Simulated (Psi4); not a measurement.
# CHCl3 (chloroform): B3LYP/6-311+G(d,p)

What is the energy change on altering one bond length of CHCl3 (chloroform) at B3LYP/6-311+G**? 

The results are computed with Psi4 1.11.

1 further run of the same task is left out (set aside as unsound or not needed).

**Experimental background.**

NIST CCCBDB quotes, for the gas: dipole moment 1.01 D.

The results are compared with them further down.

### 1 The system as given

CHCl3 has 5 atoms, charge 0, and is taken as a singlet. SMILES: `ClC(Cl)Cl`. The coordinates come from a PBE0-D4/def2-TZVP relaxation.

Bond lengths: Cl1–C2 1.759 Å, C2–Cl3 1.759 Å, C2–Cl4 1.759 Å, C2–H5 1.085 Å. Angles: Cl1–C2–Cl3 111.2°, Cl1–C2–Cl4 111.2°, Cl3–C2–Cl4 111.1°, Cl1–C2–H5 107.7°, Cl3–C2–H5 107.7°, Cl4–C2–H5 107.7°.

### 2 Energy and forces at B3LYP/6-311+G(d,p)

File job.json:

```json
{
 "schema_name": "qcschema_input",
 "schema_version": 1,
 "molecule": {
  "schema_name": "qcschema_molecule",
  "schema_version": 2,
  "symbols": ["Cl", "C", "Cl", "Cl", "H"],
  "geometry": [-1.2689133, 0.74304031, 2.9200426, 0.09467528, 0.1642361, -0.05569023, 2.33165748, -2.28932761, 0.10659945, -2.23458225, -0.48528167, -2.33670304, 1.07714389, 1.86733287, -0.63428657],
  "molecular_charge": 0,
  "molecular_multiplicity": 1,
  "fix_symmetry": "c1",
  "fix_com": true,
  "fix_orientation": true
 },
 "driver": "gradient",
 "model": {
  "method": "b3lyp",
  "basis": "6-311+G**"
 },
 "keywords": {
  "reference": "rks",
  "puream": true,
  "e_convergence": 1e-09,
  "d_convergence": 1e-08,
  "scf_type": "pk",
  "dft_radial_points": 99,
  "dft_spherical_points": 590
 }
}
```

Command:

```console
$ psi4 --qcschema job.json -n 1 --memory 2200MB
```

stdout:

```text
[...]
  Running in c1 symmetry.
[...]
  Nuclear repulsion =  264.654464630443954
[...]
  Multiplicity = 1
[...]
  Nalpha       = 29
  Nbeta        = 29
[...]
    Number of basis functions: 118
[...]
   @RKS iter   1: -1419.31268789898058    9.32960e-02   3.44820e-03 ADIIS/DIIS
[...]
   @RKS iter  10: -1419.37857205831369   -6.82121e-13   2.18315e-09 DIIS
[...]
    Orbital Energies [Eh]
    ---------------------
    Doubly Occupied:
       1A   -101.580818     2A   -101.580805     3A   -101.580804
       4A    -10.361373     5A     -9.496075     6A     -9.496064
       7A     -9.496040     8A     -7.261237     9A     -7.261224
      10A     -7.261223    11A     -7.250363    12A     -7.250349
      13A     -7.250348    14A     -7.250273    15A     -7.250259
      16A     -7.250258    17A     -0.964678    18A     -0.856543
      19A     -0.856527    20A     -0.663893    21A     -0.525289
      22A     -0.491284    23A     -0.491276    24A     -0.367035
      25A     -0.367034    26A     -0.338763    27A     -0.338756
      28A     -0.335243    29A     -0.319441
[...]
  @RKS Final Energy: -1419.37857205831369
   => Energetics <=
    Nuclear Repulsion Energy =            264.6544646304439539
    One-Electron Energy =               -2484.6244394211871622
    Two-Electron Energy =                 873.5208248879337134
    DFT Exchange-Correlation Energy =     -72.9294221555040281
    Empirical Dispersion Energy =           0.0000000000000000
    VV10 Nonlocal Energy =                  0.0000000000000000
    Total Energy =                      -1419.3785720583136936
[...]
 Multipole Moments:
 ------------------------------------------------------------------------------------
     Multipole            Electronic (a.u.)      Nuclear  (a.u.)        Total (a.u.)
 ------------------------------------------------------------------------------------
 L = 1.  Multiply by 2.5417464519 to convert [e a0] to [Debye]
 Dipole X            :         18.4973084          -18.2760516            0.2212568
 Dipole Y            :         32.0676667          -31.6839230            0.3837437
 Dipole Z            :        -10.8907087           10.7605352           -0.1301735
 Magnitude           :                                                    0.4616914
[...]
  -Total Gradient:
     Atom            X                  Y                   Z
    ------   -----------------  -----------------  -----------------
       1        0.005254531874    -0.003760179759    -0.012596701976
       2       -0.004649289474    -0.008026337869     0.002755859260
       3       -0.010478543606     0.009489767064    -0.000296656077
       4        0.009468593711     0.001608129494     0.010379390453
       5        0.000403136218     0.000691009320    -0.000242835853
[...]
```

The result, in JSON:

```text
{
 "driver": "gradient",
 "model": {
  "method": "b3lyp",
  "basis": "6-311+G**"
 },
 "success": true,
 "return_result": [0.005254531873614417, -0.0037601797589424044, -0.012596701975852026, -0.004649289474160427, -0.008026337869049258, 0.002755859260289484, -0.01047854360627258, 0.009489767064375598, -0.0002966560770119109, 0.00946859371052479, 0.001608129494047074, 0.01037939045292488, 0.00040313621765648844, 0.0006910093200581391, -0.00024283585335968527],
 "properties": {
  "calcinfo_nbasis": 118,
  "calcinfo_nmo": 118,
  "calcinfo_nalpha": 29,
  "calcinfo_nbeta": 29,
  "calcinfo_natom": 5,
  "nuclear_repulsion_energy": 264.65446463044395,
  "return_energy": -1419.3785720583137,
  "return_gradient": [0.005254531873614417, -0.0037601797589424044, -0.012596701975852026, -0.004649289474160427, -0.008026337869049258, 0.002755859260289484, -0.01047854360627258, 0.009489767064375598, -0.0002966560770119109, 0.00946859371052479, 0.001608129494047074, 0.01037939045292488, 0.00040313621765648844, 0.0006910093200581391, -0.00024283585335968527],
  "scf_one_electron_energy": -2484.624439421187,
  "scf_two_electron_energy": 873.5208248879337,
  "scf_xc_energy": -72.92942215550403,
  "scf_dipole_moment": [0.2212568277837974, 0.3837436795967619, -0.13017352093426737],
  "scf_total_energy": -1419.3785720583137,
  "scf_total_gradient": [0.005254531873614417, -0.0037601797589424044, -0.012596701975852026, -0.004649289474160427, -0.008026337869049258, 0.002755859260289484, -0.01047854360627258, 0.009489767064375598, -0.0002966560770119109, 0.00946859371052479, 0.001608129494047074, 0.01037939045292488, 0.00040313621765648844, 0.0006910093200581391, -0.00024283585335968527],
  "scf_iterations": 10
 }
}
```

Run time: 34 s. Hardware: 1 thread of Intel Xeon Platinum 8259CL at 2.50GHz (Skylake/Cascade Lake), shared host; peak memory 0.68 GiB.

### 3 The distorted shape, same level

File calc.py:

```python
import psi4

psi4.set_memory(2200000000)
psi4.set_num_threads(1)
psi4.set_output_file('psi4.out', False)

mol = psi4.geometry("""
0 1
Cl     0.314615     0.668174     2.510890
C      1.036195     0.361884     0.936200
Cl     2.219955    -0.936486     1.022080
Cl    -1.182490    -0.256800    -1.236530
H      1.556095     1.263124     0.630020
symmetry c1
""")

psi4.set_options({
    'basis': '6-311+G**',
    'puream': True,
    'e_convergence': 1e-09,
    'd_convergence': 1e-08,
    'scf_type': 'pk',
    'dft_radial_points': 99,
    'dft_spherical_points': 590,
})

E, wfn = psi4.gradient('B3LYP', molecule=mol, return_wfn=True)
print('gradient / Eh bohr^-1')
print(E.np.round(6))
print(f'energy = {wfn.energy():.10f} Eh')
```

Command:

```console
$ python calc.py
```

psi4.out:

```text
[...]
  Running in c1 symmetry.
[...]
  Nuclear repulsion =  218.107461433922623
[...]
  Multiplicity = 1
[...]
  Nalpha       = 29
  Nbeta        = 29
[...]
    Number of basis functions: 118
[...]
   @RKS iter   1: -1419.09609485082365   -1.76072e-01   4.19481e-03 DIIS/ADIIS
[...]
   @RKS iter  13: -1419.26895636790300   -7.50333e-12   7.04720e-09 DIIS
[...]
    Orbital Energies [Eh]
    ---------------------
    Doubly Occupied:
       1A   -101.635018     2A   -101.635003     3A   -101.519084
       4A    -10.393366     5A     -9.548025     6A     -9.548000
       7A     -9.429317     8A     -7.312846     9A     -7.312831
      10A     -7.303789    11A     -7.303774    12A     -7.301602
      13A     -7.301586    14A     -7.194575    15A     -7.184302
      16A     -7.184291    17A     -0.972326    18A     -0.896074
      19A     -0.750526    20A     -0.699922    21A     -0.538188
      22A     -0.513345    23A     -0.453827    24A     -0.388480
      25A     -0.386931    26A     -0.370949    27A     -0.296710
      28A     -0.282033    29A     -0.281936
[...]
  @RKS Final Energy: -1419.26895636790300
   => Energetics <=
    Nuclear Repulsion Energy =            218.1074614339226230
    One-Electron Energy =               -2391.1255798785296065
    Two-Electron Energy =                 826.5168871667551684
    DFT Exchange-Correlation Energy =     -72.7677250900515276
    Empirical Dispersion Energy =           0.0000000000000000
    VV10 Nonlocal Energy =                  0.0000000000000000
    Total Energy =                      -1419.2689563679032290
[...]
 Multipole Moments:
 ------------------------------------------------------------------------------------
     Multipole            Electronic (a.u.)      Nuclear  (a.u.)        Total (a.u.)
 ------------------------------------------------------------------------------------
 L = 1.  Multiply by 2.5417464519 to convert [e a0] to [Debye]
 Dipole X            :          0.4276663            1.1611506            1.5888169
 Dipole Y            :         -0.9368373            1.4693044            0.5324671
 Dipole Z            :          1.5574129           -0.0976573            1.4597556
 Magnitude           :                                                    2.2223291
[...]
  -Total Gradient:
     Atom            X                  Y                   Z
    ------   -----------------  -----------------  -----------------
       1        0.007119999392     0.004328835459     0.023928780611
       2       -0.020384676000     0.010697265937    -0.037571253292
       3        0.020257659251    -0.006734609822     0.013670111455
       4       -0.021022652800    -0.006183629641    -0.020241399554
       5        0.014024198546    -0.002116819976     0.020216413000
[...]
```

On the terminal:

```text
gradient / Eh bohr^-1
[[ 0.00712   0.004329  0.023929]
 [-0.020385  0.010697 -0.037571]
 [ 0.020258 -0.006735  0.01367 ]
 [-0.021023 -0.006184 -0.020241]
 [ 0.014024 -0.002117  0.020216]]
energy = -1419.2689563679 Eh
```

It took 34 s on 1 thread of Intel Xeon Platinum 8259CL at 2.50GHz (Skylake/Cascade Lake), shared host; peak memory 0.68 GiB.

### 4 Summary of results

Level: B3LYP/6-311+G**.

| quantity | value |
| --- | --- |
| first shape: total energy | -1419.37857 Eh |
| first shape: dipole moment | 1.17 D |
| first shape: HOMO energy | -8.69 eV |
| first shape: LUMO energy | -1.28 eV |
| first shape: HOMO–LUMO gap | 7.41 eV |
| first shape: largest force on an atom | 0.728 eV/Å |
| distorted shape: total energy | -1419.26896 Eh |
| distorted shape: dipole moment | 5.65 D |
| distorted shape: HOMO energy | -7.67 eV |
| distorted shape: LUMO energy | -5.90 eV |
| distorted shape: HOMO–LUMO gap | 1.77 eV |
| distorted shape: largest force on an atom | 2.266 eV/Å |
| energy change with the C2–Cl4 bond stretched from 1.759 to 3.166 Å | 2.983 eV |

In words: One bond (distorted shape) is far stretched, which a spin-restricted single reference describes badly; a broken-symmetry solution may lie lower. With the C2–Cl4 bond stretched from 1.759 to 3.166 Å the energy rises by 2.98 eV (69 kcal/mol). The first shape isn't relaxed at this level, so the change isn't measured from a minimum. A restricted reference can't describe the breaking bond well at this length. The largest force (first shape) is 0.73 eV/Å: the shape isn't a stationary point for this species at this level. The measured dipole moment is 1.01 D (NIST CCCBDB); the computed value is 0.16 D (16 %) too high.
